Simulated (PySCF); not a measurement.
# Butane, 1-chloro- (C4H9Cl): NMR shifts at several levels of theory, part 1 of 3

How much do the NMR shifts of Butane, 1-chloro- (C4H9Cl) (`CCCCCl`) depend on the level of theory, and what does each level cost?

The runs use PySCF 2.14.0, with density-fitted response routines of our own; the level of theory stands in each step. All values are computed, except where a source is named. Atoms count from 0, in the outputs and in this text.

**Experimental background.**

From Pretsch, Buehlmann, Badertscher, Structure Determination of Organic Compounds, 4th ed. (2009), for a solution: ¹H shift of H12, H13 against TMS 3.42 ppm; ¹H shift of H10, H11 against TMS 1.68 ppm; ¹H shift of H8, H9 against TMS 1.41 ppm; ¹H shift of H5, H6, H7 against TMS 0.92 ppm.

How close the calculation comes is told below.

### 1 The molecule as given

14 atoms, charge 0, multiplicity 1; geometry from: MMFF94s. The atoms were then displaced at random by about 0.03 Å, so the start is not that level's minimum.

Bonds of the start (Å): C0–C1 1.45, C1–C2 1.49, C2–C3 1.67, C3–Cl4 1.70, C0–H5 1.03, C0–H6 1.12, C0–H7 1.16, C1–H8 1.04, C1–H9 1.08, C2–H10 1.13, C2–H11 1.11, C3–H12 1.10, C3–H13 1.05.

### 2 Geometry optimisation at PBE0-D3(BJ)/def2-SVP

What the job is given:

```
{"job": {"xc": "PBE0", "basis": "def2-SVP", "d3": "d3bj", "grid": 1, "shake": 0.03, "kind": "geom"}, "charge": 0, "multiplicity": 1}
C     -1.886540    -0.164380    -0.254320
C     -0.494310    -0.068690    -0.658270
C      0.361710     0.041980     0.553780
C      1.992100     0.087630     0.172670
Cl     2.914080     0.181940     1.596520
H     -2.178600    -0.934150     0.365650
H     -2.543710    -0.168270    -1.161750
H     -2.186320     0.838340     0.256130
H     -0.238540    -0.946710    -1.157690
H     -0.306600     0.790660    -1.286640
H      0.207630    -0.813470     1.269180
H      0.186160     0.959160     1.161830
H      2.026410     0.973680    -0.482660
H      2.127100    -0.821540    -0.331220
```

Command:

```bash
$ OMP_NUM_THREADS=1 python probes_run.py task.json out
```

One launch serves the whole session: the jobs run in the order shown.

Output:

```text
step   0  E = -617.41974130  max force = 0.098315
step   1  E = -617.45043853  max force = 0.035995
step   2  E = -617.45427858  max force = 0.004492
step   3  E = -617.45447807  max force = 0.002639
step   4  E = -617.45451985  max force = 0.000451
step   5  E = -617.45453219  max force = 0.000399
optimisation converged
```

Run time: 24 s. Hardware: 1 thread of Arm Neoverse V2, shared host; peak memory 0.48 GiB.

The steps of the relaxation:

```
step  energy from step 0 (eV)  largest force component (eV/Å)
   0                   0.0000                          5.0556
   1                  -0.8353                          1.8509
   2                  -0.9398                          0.2310
   3                  -0.9452                          0.1357
   4                  -0.9464                          0.0232
   5                  -0.9467                          0.0205
```

Close pairs (by a distance rule), those that changed most:

```csv
bond,before (Å),after (Å),change (Å)
C2–C3,1.675,1.512,-0.163
C3–Cl4,1.699,1.790,+0.091
C0–H5,1.031,1.101,+0.071
C0–C1,1.453,1.520,+0.068
C0–H7,1.164,1.102,-0.063
C1–H8,1.042,1.104,+0.062
C3–H13,1.048,1.100,+0.051
C1–C2,1.488,1.524,+0.036
```

The end geometry stands in the next job.

```
                         at the end point                 value
rotational constants (GHz, main isotopes)  16.946, 1.321, 1.265
                        dipole moment (D)                  2.09
```

### 3 NMR shieldings: HF/pcSseg-1

What the job is given:

```
{"job": {"kind": "nmr", "xc": "HF", "basis": "pcSseg-1", "pop": false}, "charge": 0, "multiplicity": 1}
C     -1.962884     0.003975    -0.280768
C     -0.487072    -0.024638    -0.645182
C      0.425657     0.049910     0.573235
C      1.889175    -0.043765     0.203764
Cl     2.945472     0.053112     1.645147
H     -2.233360    -0.854101     0.354608
H     -2.601069    -0.030111    -1.176421
H     -2.218454     0.919394     0.276379
H     -0.263393    -0.943869    -1.214927
H     -0.255896     0.813765    -1.325876
H      0.181541    -0.760879     1.280314
H      0.254316     0.994586     1.116390
H      2.188392     0.774543    -0.466572
H      2.118143    -0.995737    -0.296879
```

Method: GIAO HF/pcSseg-1 NMR shielding, non-relativistic, gas phase.

Output:

```text
final grid: 104928 points
cycle   1  E = -616.0898666006  dE =  6.978e-01  |g| = 4.510e-01  |ddm| = 2.959e+00
cycle   2  E = -616.1486277250  dE = -5.876e-02  |g| = 2.178e-01  |ddm| = 6.009e-01
cycle   3  E = -616.1601075993  dE = -1.148e-02  |g| = 5.206e-02  |ddm| = 2.295e-01
cycle   4  E = -616.1611561336  dE = -1.049e-03  |g| = 7.258e-03  |ddm| = 7.371e-02
cycle   5  E = -616.1611794923  dE = -2.336e-05  |g| = 2.738e-03  |ddm| = 1.326e-02
cycle   6  E = -616.1611832577  dE = -3.765e-06  |g| = 8.742e-04  |ddm| = 5.921e-03
cycle   7  E = -616.1611837554  dE = -4.977e-07  |g| = 2.261e-04  |ddm| = 2.449e-03
cycle   8  E = -616.1611837967  dE = -4.131e-08  |g| = 5.566e-05  |ddm| = 7.410e-04
cycle   9  E = -616.1611837982  dE = -1.431e-09  |g| = 1.503e-05  |ddm| = 1.042e-04
cycle  10  E = -616.1611837983  dE = -1.055e-10  |g| = 3.611e-06  |ddm| = 2.816e-05
converged SCF energy = -616.1611837983

GIAO shielding tensors (ppm)
atom      isotropic    diamagn.    paramagn.     s11        s22        s33       span
  0 C      175.168     243.377     -68.209    165.053    170.047    190.405     25.352
  1 C      169.520     246.120     -76.600    160.545    167.927    180.088     19.542
  2 C      155.443     246.775     -91.332    131.396    151.667    183.267     51.871
  3 C      145.766     242.325     -96.559    116.626    144.042    176.630     60.004
  4 Cl     919.722    1144.448    -224.726    773.733    879.078   1106.356    332.623
  5 H       30.702      29.161       1.541     26.230     28.837     37.038     10.808
  6 H       30.424      28.205       2.219     25.587     27.441     38.245     12.658
  7 H       30.694      29.145       1.549     26.206     28.880     36.995     10.789
  8 H       30.810      31.660      -0.851     25.536     30.634     36.259     10.724
  9 H       30.744      31.597      -0.853     25.521     30.404     36.308     10.787
 10 H       30.334      31.254      -0.920     25.288     31.685     34.028      8.740
 11 H       30.287      31.203      -0.916     25.322     31.495     34.044      8.721
 12 H       28.620      28.660      -0.040     22.321     29.398     34.140     11.819
 13 H       28.629      28.665      -0.035     22.353     29.367     34.167     11.814
```

Run time: 3.9 s. Hardware: 1 thread of Arm Neoverse V2, shared host; peak memory 0.69 GiB.

Shifts follow as δ = σ(reference) − σ, with reference shieldings (ppm) from runs at the same level and on the same kind of geometry: ¹H TMS 31.69, ¹³C TMS 190.8, ³⁵Cl HCl 956. The references are single molecules in the gas phase. Atoms listed in one row are averaged.

```
     atoms                          environment  σ (ppm)  δ (ppm)  measured
        C3                 sp3 CH2 bonded to Cl    145.8     45.1         –
        C2                              sp3 CH2    155.4     35.4         –
        C1                              sp3 CH2    169.5     21.3         –
        C0                        methyl carbon    175.2     15.7         –
  H12, H13  hydrogen on an sp3 CH2 bonded to Cl    28.62     3.06      3.42
  H10, H11               hydrogen on an sp3 CH2    30.31     1.38      1.68
H5, H6, H7          hydrogen on a methyl carbon    30.61     1.08      0.92
    H8, H9               hydrogen on an sp3 CH2    30.78     0.91      1.41
       Cl4                 chlorine bonded to C      920       36         –
```

Measured data from: solution, not stated per compound (mostly CDCl3 or CCl4); Pretsch, Buehlmann, Badertscher, Structure Determination of Organic Compounds, 4th ed. (2009), against TMS.

### 4 NMR shieldings: LDA/pcSseg-1

Same as in step 3 but for these lines:

```diff
@@ -1,2 +1,2 @@
-{"job": {"kind": "nmr", "xc": "HF", "basis": "pcSseg-1", "pop": false}, "charge": 0, "multiplicity": 1}
+{"job": {"kind": "nmr", "xc": "LDA", "basis": "pcSseg-1", "pop": false}, "charge": 0, "multiplicity": 1}
 C     -1.962884     0.003975    -0.280768
```

Level: GIAO LDA/pcSseg-1 NMR shielding, non-relativistic, gas phase.

Output:

```text
coarse grid: 11552 points
cycle   1  E = -614.9082519348  dE =  1.267e-01  |g| = 5.368e-01  |ddm| = 3.144e+00
cycle   2  E = -614.7960748727  dE =  1.122e-01  |g| = 8.428e-01  |ddm| = 1.230e+00
cycle   3  E = -614.9868946832  dE = -1.908e-01  |g| = 8.053e-02  |ddm| = 8.091e-01
cycle   4  E = -614.9884666917  dE = -1.572e-03  |g| = 3.214e-02  |ddm| = 1.499e-01
cycle   5  E = -614.9886557125  dE = -1.890e-04  |g| = 9.822e-03  |ddm| = 3.864e-02
cycle   6  E = -614.9886763883  dE = -2.068e-05  |g| = 3.361e-03  |ddm| = 9.956e-03
cycle   7  E = -614.9886790224  dE = -2.634e-06  |g| = 8.188e-04  |ddm| = 3.318e-03
final grid: 104928 points
cycle   8  E = -615.0285780287  dE = -3.933e-05  |g| = 4.375e-03  |ddm| = 2.528e-02
cycle   9  E = -615.0285695398  dE =  8.489e-06  |g| = 7.221e-03  |ddm| = 9.382e-03
cycle  10  E = -615.0285829550  dE = -1.342e-05  |g| = 6.890e-04  |ddm| = 6.339e-03
cycle  11  E = -615.0285830767  dE = -1.217e-07  |g| = 1.814e-04  |ddm| = 1.072e-03
cycle  12  E = -615.0285830827  dE = -5.928e-09  |g| = 7.070e-05  |ddm| = 1.665e-04
cycle  13  E = -615.0285830839  dE = -1.206e-09  |g| = 1.288e-05  |ddm| = 7.070e-05
cycle  14  E = -615.0285830839  dE = -3.706e-11  |g| = 3.886e-06  |ddm| = 1.611e-05
converged SCF energy = -615.0285830839

GIAO shielding tensors (ppm)
atom      isotropic    diamagn.    paramagn.     s11        s22        s33       span
  0 C      165.687     246.126     -80.440    153.183    158.706    185.171     31.989
  1 C      156.096     248.001     -91.905    144.845    154.676    168.766     23.920
  2 C      138.355     248.689    -110.334    109.333    135.090    170.644     61.311
  3 C      128.736     245.701    -116.965     94.830    127.469    163.910     69.080
  4 Cl     814.637    1144.562    -329.926    615.304    750.801   1077.805    462.502
  5 H       29.897      28.744       1.153     25.840     28.076     35.776      9.936
  6 H       29.615      27.465       2.150     25.036     26.884     36.923     11.887
  7 H       29.896      28.722       1.174     25.827     28.118     35.744      9.917
  8 H       29.713      30.871      -1.157     24.715     29.843     34.581      9.866
  9 H       29.640      30.800      -1.159     24.692     29.600     34.629      9.936
 10 H       29.341      30.796      -1.455     25.048     30.776     32.200      7.152
 11 H       29.279      30.733      -1.454     25.065     30.563     32.210      7.146
 12 H       27.483      28.403      -0.920     21.423     28.504     32.523     11.100
 13 H       27.488      28.419      -0.931     21.457     28.462     32.544     11.086
```

Run time: 11 s. Hardware: 1 thread of Arm Neoverse V2, shared host; peak memory 0.6 GiB.

Key values: δ C3 52.0, C2 42.4, C1 24.6, C0 15.0, H12 3.34, H10 1.52 ppm (means over like atoms).

### 5 Nuclear shieldings: PBE/pcSseg-1

Same as in step 4 but for these lines:

```diff
@@ -1,2 +1,2 @@
-{"job": {"kind": "nmr", "xc": "LDA", "basis": "pcSseg-1", "pop": false}, "charge": 0, "multiplicity": 1}
+{"job": {"kind": "nmr", "xc": "PBE", "basis": "pcSseg-1", "pop": false}, "charge": 0, "multiplicity": 1}
 C     -1.962884     0.003975    -0.280768
```

Level: GIAO PBE/pcSseg-1 NMR shielding, non-relativistic, gas phase.

Output:

```text
coarse grid: 11552 points
cycle   1  E = -617.4862942808  dE =  1.237e-01  |g| = 4.969e-01  |ddm| = 3.139e+00
cycle   2  E = -617.4004256459  dE =  8.587e-02  |g| = 7.558e-01  |ddm| = 1.172e+00
cycle   3  E = -617.5551170219  dE = -1.547e-01  |g| = 7.385e-02  |ddm| = 7.417e-01
cycle   4  E = -617.5564548481  dE = -1.338e-03  |g| = 2.577e-02  |ddm| = 1.297e-01
cycle   5  E = -617.5565787131  dE = -1.239e-04  |g| = 8.750e-03  |ddm| = 3.268e-02
cycle   6  E = -617.5565956005  dE = -1.689e-05  |g| = 2.838e-03  |ddm| = 8.938e-03
cycle   7  E = -617.5565974722  dE = -1.872e-06  |g| = 7.115e-04  |ddm| = 2.812e-03
final grid: 104928 points
cycle   8  E = -617.5969629409  dE = -2.453e-05  |g| = 1.363e-02  |ddm| = 3.177e-02
cycle   9  E = -617.5968774329  dE =  8.551e-05  |g| = 2.240e-02  |ddm| = 3.025e-02
cycle  10  E = -617.5970093495  dE = -1.319e-04  |g| = 2.217e-03  |ddm| = 2.101e-02
cycle  11  E = -617.5970104200  dE = -1.071e-06  |g| = 5.367e-04  |ddm| = 3.150e-03
cycle  12  E = -617.5970104888  dE = -6.871e-08  |g| = 1.203e-04  |ddm| = 4.684e-04
cycle  13  E = -617.5970104924  dE = -3.665e-09  |g| = 2.192e-05  |ddm| = 1.474e-04
cycle  14  E = -617.5970104925  dE = -1.091e-10  |g| = 6.711e-06  |ddm| = 2.469e-05
converged SCF energy = -617.5970104925

GIAO shielding tensors (ppm)
atom      isotropic    diamagn.    paramagn.     s11        s22        s33       span
  0 C      163.421     245.222     -81.801    151.620    156.350    182.293     30.674
  1 C      154.151     247.383     -93.232    143.435    152.487    166.531     23.096
  2 C      138.175     248.019    -109.844    111.249    134.381    168.895     57.646
  3 C      128.582     244.956    -116.374     96.269    127.375    162.103     65.834
  4 Cl     817.165    1144.793    -327.628    625.280    744.289   1081.927    456.646
  5 H       30.252      29.164       1.088     26.383     28.507     35.866      9.483
  6 H       29.965      27.791       2.175     25.612     27.326     36.958     11.346
  7 H       30.249      29.142       1.107     26.366     28.548     35.833      9.467
  8 H       30.091      31.327      -1.236     25.301     30.252     34.718      9.417
  9 H       30.023      31.255      -1.232     25.283     30.017     34.768      9.485
 10 H       29.727      31.234      -1.507     25.526     31.230     32.426      6.899
 11 H       29.671      31.170      -1.499     25.548     31.029     32.437      6.889
 12 H       27.913      28.782      -0.868     21.966     28.872     32.901     10.935
 13 H       27.919      28.800      -0.881     21.999     28.836     32.923     10.923
```

Run time: 13 s. Hardware: 1 thread of Arm Neoverse V2, shared host; peak memory 0.6 GiB.

This run: δ C3 51.4, C2 41.9, C1 25.9, C0 16.6, H12 3.28, H10 1.50 ppm (means over like atoms).

(Continued in part 2 of 3.)
